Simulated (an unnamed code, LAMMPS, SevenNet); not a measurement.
How well does each level of theory give the lattice parameter a of zinc-blende HgS (metastable phase)?

Reference value: 5.841 Å (measured, 295 K, no zero-point or thermal correction; as tabulated in Cardona et al. (2009), arXiv:0908.2634).

```csv
level (code),value (Å)
Stillinger–Weber CdTeZnSeHgS0.sw (LAMMPS),5.858
SevenNet-0,6.010
LDA (unnamed code),5.812
PBE (unnamed code),?
PBE-D4 (unnamed code),5.914
HSE06 (unnamed code),?
Hartree–Fock (unnamed code),6.062
```

Problem. Some entries are withheld; supply them.

Solution. 
- PBE (unnamed code), value (Å): 5.991
- HSE06 (unnamed code), value (Å): 5.923

Differences against the reference: Stillinger–Weber CdTeZnSeHgS0.sw +0.29 %, SevenNet-0 +2.89 %, LDA -0.50 %, PBE +2.57 %, PBE-D4 +1.25 %, HSE06 +1.40 %, Hartree–Fock +3.78 %.

Leaving aside Stillinger–Weber CdTeZnSeHgS0.sw (a fitted potential, see below): The reference is not for a static lattice or low temperature, so close values are not ranked against it. Off by more than 1.25 %, or 1.75 % on the side where a correction would as a rule narrow the miss (bounds picked here): Hartree–Fock (+3.78 %), SevenNet-0 (+2.89 %), PBE (+2.57 %), HSE06 (+1.40 %).

The reference isn't brought to a static lattice, while the calculations are for one, so the differences are not the levels' errors alone. A static lattice is as a rule a little smaller than the measured one.  Density-functional levels without +SOC have no spin–orbit coupling. Hartree–Fock: the cell's volume is over a tenth larger than the measured one, in the same zinc-blende structure; the level leaves out electron correlation, dispersion included. Cutoffs and k meshes differ between the levels. The unnamed code's density-functional and Hartree–Fock values are scalar-relativistic unless marked +SOC, with PAW data made under PBE.

Empirical potentials (Stillinger–Weber CdTeZnSeHgS0.sw) are fitted to chosen data: where that held the value shown, agreement is built in, and what lay outside the fit can be far off. Machine-learned potentials (SevenNet-0) are trained on DFT data: a solid inside that data is no test of them.

Differences are worked out from the printed values.
